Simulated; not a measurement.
Pd: computed property card

Pd:
```cif
data_Pd4
_chemical_formula_sum 'Pd4'
_space_group_name_H-M_alt 'Fm-3m'
_space_group_IT_number 225
_space_group_name_Hall '-F 4 2 3'
_cell_length_a 3.89646
_cell_length_b 3.89646
_cell_length_c 3.89646
_cell_angle_alpha 90.000
_cell_angle_beta 90.000
_cell_angle_gamma 90.000
loop_
_atom_site_label
_atom_site_type_symbol
_atom_site_symmetry_multiplicity
_atom_site_Wyckoff_symbol
_atom_site_fract_x
_atom_site_fract_y
_atom_site_fract_z
_atom_site_occupancy
Pd1 Pd 4 a 0.00000 0.00000 0.00000 1
```
(The calculation used a cell of 1 atom; values per cell refer to that cell.)

Space group Fm-3m (No. 225), fcc (Cu type); conventional cell a = b = c = 3.896 Å, α = β = γ = 90.00°.

Method: DFT-r²SCAN+D4 with PAW potentials. The cell and atoms are relaxed at this level. Other levels are named where they apply.

**Cell and energy**

| Property | Result |
|---|---|
| Volume per atom | 14.79 Å³ |
| Density | 11.95 g/cm³ |

**Electronic structure**

| Item | Value |
|---|---|
| Electronic character | metallic (no gap) |
| Density of states at the Fermi level | 2.2 states/eV per atom (mean over ±0.08 eV) |

Measured values beside these (the calculation is for a static lattice, so differences also hold thermal and zero-point effects unless the basis says static lattice):

```tsv
quantity	measured	r²SCAN+D4	basis and source
a (Å)	3.876	3.896	static lattice; 0 K; static lattice: zero-point anharmonic expansion removed; as given in Daniel Mejia-Rodriguez, S. B. Trickey, Physical review. B. (2018), arXiv:1807.09216
```

The cell was relaxed with r²SCAN+D4 under the symmetry of its start. No spin polarisation was allowed. The pairwise dispersion correction was not fitted to metals. Spin–orbit coupling is left out wherever it is not named.

Potentials: the later of the program's two PAW sets.
